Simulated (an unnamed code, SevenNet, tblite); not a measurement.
**C axis length of 1T (CdI2-type) HfS2: levels of theory against measurement**

Reference value: 5.83 Å (measured, temperature not stated, zero-point anharmonic expansion removed (computed with revB86b-DF2); no thermal correction; as tabulated in Björkman (2014), arXiv:1406.2436).

Question: What do GFN1-xTB, SevenNet-l3i5, LDA, PBE, PBEsol+SOC, PBE-D3(BJ), PBE-D4, rVV10, HSE06, HSE06-D3(BJ), LC-ωPBE, PBE0 give, and how far is each from the reference?

Answer: 
```csv
level (code),value (Å),difference (%)
GFN1-xTB (tblite),5.312,-8.89
SevenNet-l3i5,6.670,+14.4
LDA (unnamed code),5.679,-2.59
PBE (unnamed code),6.822,+17.0
PBEsol+SOC (unnamed code),5.943,+1.94
PBE-D3(BJ) (unnamed code),5.768,-1.06
PBE-D4 (unnamed code),5.862,+0.55
rVV10 (unnamed code),5.851,+0.36
HSE06 (unnamed code),6.679,+14.6
HSE06-D3(BJ) (unnamed code),5.681,-2.56
LC-ωPBE (unnamed code),6.397,+9.73
PBE0 (unnamed code),6.598,+13.2
```

Leaving aside GFN1-xTB (doubt noted below): The reference's temperature isn't stated, so close values are not ranked against it. Off by more than 1.75 %, or 2.45 % on the side where a correction would as a rule narrow the miss (bounds picked here): PBE (+17.0 %), HSE06 (+14.6 %), SevenNet-l3i5 (+14.4 %), PBE0 (+13.2 %), LC-ωPBE (+9.73 %), LDA (-2.59 %), HSE06-D3(BJ) (-2.56 %), PBEsol+SOC (+1.94 %).

The reference isn't brought to a static lattice, while the calculations are for one, so the differences are not the levels' errors alone.  Density-functional levels without +SOC have no spin–orbit coupling. GFN1-xTB: the cell has another shape than the first-principles ones, perhaps another minimum in the same group. SevenNet-l3i5: it was trained on PBE and PBE+U data without a dispersion term, and its c axis is likewise far too long, close to PBE's. GFN1-xTB: the method was fitted mainly to molecules. GFN1-xTB: the run uses a supercell at the zone centre in place of a k mesh. LDA: LDA has no dispersion term either, though it tends to give short spacings of layers, chains or molecules. PBE, HSE06, LC-ωPBE, PBE0: the relaxed cell lies over 5 % above the published volume, where the minimum is shallow. The small pressure left in these cells then shifts the c axis noticeably, so the order of HSE06 and PBE0 isn't settled. PBE, PBEsol+SOC, HSE06, LC-ωPBE, PBE0: the cell comes from a level without a dispersion term, which matters for the spacing of layers, chains or molecules. Cutoffs and k meshes differ between the levels. The unnamed code's density-functional and Hartree–Fock values are scalar-relativistic unless marked +SOC, with PAW data made under PBE.

Machine-learned potentials (SevenNet-l3i5) are trained on DFT data: a solid inside that data is no test of them.

Differences are worked out from the printed values.

The unnamed code is a program for electronic structure.
